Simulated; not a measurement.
## CuI: computed property card

CuI:
```
CELL_PARAMETERS angstrom
      0.00000     3.01145     3.01145
      3.01145     0.00000     3.01145
      3.01145     3.01145     0.00000
ATOMIC_POSITIONS crystal
  I  0.75000 0.75000 0.75000
  Cu 0.00000 0.00000 0.00000
```

Space group F-43m (No. 216), zinc blende; conventional cell a = 6.023 Å, b = 6.023 Å, c = 6.023 Å, α = 90.00°, β = 90.00°, γ = 90.00°.

Method: plane-wave PAW r²SCAN. The cell and atoms are relaxed at this level. Other levels are named where they apply.

### Cell and energy

```yaml
volume_per_atom: 27.31 Å³
density: 5.79 g/cm³
Formation energy from the elements (no fitted shifts): -0.19 eV/atom
```

### Electronic structure

```yaml
band_gap: 1.67 eV (direct)
valence_band_maximum: at Γ
conduction_band_minimum: at Γ
electron_effective_mass: 0.18 mₑ (isotropic)
Hole effective mass, band 1 of 3 at the edge: 0.71 along [100], 3.2 along [110], 1.5 along [111] (mₑ)
Hole effective mass, band 2 of 3 at the edge: 0.71 along [100], 0.71 along [110], 1.5 along [111] (mₑ)
Hole effective mass, band 3 of 3 at the edge: 0.29 along [100], 0.22 along [110], 0.20 along [111] (mₑ)
HSE06 gap on the r²SCAN cell: 2.67 eV
Gap with spin–orbit coupling: 1.52 eV
```

### Mechanics

```yaml
Bulk modulus (Birch–Murnaghan fit): 43.8 GPa
Pressure derivative B′: 5.2
Elastic constants (relaxed ions, GPa): C11 = 55.9, C12 = 37.7, C44 = 22.8
mechanical_stability: stable (all eigenvalues of C positive)
hill_bulk_and_shear_moduli: 43.8 and 15.8 GPa
Young's modulus: 42.2 GPa
Poisson's ratio: 0.34
debye_temperature_from_the_elastic_constants: 183 K
Piezoelectric stress constants (proper, relaxed ions, C/m²): e14 = e25 = e36 = -0.08
```

### Dielectric response

```yaml
Electronic dielectric constant ε∞ (DFPT): 5.70
Static dielectric constant ε0 (ions relaxed, cell fixed): 7.05
Born charges (a third of the trace): I -1.04, Cu +1.04 e
Largest static χ(2) component: 2.2 pm/V
```

### Phonons

```yaml
Highest zone-centre frequency (without LO–TO term): 130 cm^-1
zone_centre_stability: no imaginary mode at Γ
dynamical_stability_on_the_path: stable (no imaginary branch)
zero_point_energy: 18.8 meV/atom
Vibrational entropy at 300 K: 46.2 J/(K·mol of atoms)
```

### Charges

```yaml
bader_charges: I -0.38, Cu +0.38 e
```

Measured values beside these (the calculation is for a static lattice, so differences also hold thermal and zero-point effects unless the basis says static lattice):

```tsv
quantity	measured	r²SCAN	basis and source
gap (eV)	3.12	1.67 (1.52 with spin–orbit coupling); HSE06 2.67	temperature not stated; as given in arXiv:2211.14644
a (Å)	6.053	6.023	temperature not stated; as given in arXiv:2305.18931
B₀ (GPa)	36.6	43.8	temperature not stated; as given in Abhijith M. Gopakumar, M. K. Gupta, R. Mittal et al., Physical Chemistry Chemical Physics (2017), arXiv:1612.07068
ε∞	4.84	5.70	temperature not stated; square of the low-frequency refractive index; as given in Yuwei Li, Jifeng Sun, David J. Singh, Physical Review Materials (2018), arXiv:1803.04771
ΔH_f (eV/atom)	-0.35	-0.19	room temperature; 298 K; as given in Amanda Wang, Ryan Kingsbury, Matthew McDermott et al., Scientific Reports (2021), doi:10.1038/s41598-021-94550-5
```

Symmetry was held in the r²SCAN relaxation. The run is not spin-polarised. Signs of piezoelectric constants follow the polarity of the cell as given. The references are the lowest solids computed at this level, not always the standard phases. Scalar-relativistic: spin–orbit coupling is off unless named, which matters more the heavier the elements.

Potentials: the later of the program's two PAW sets.
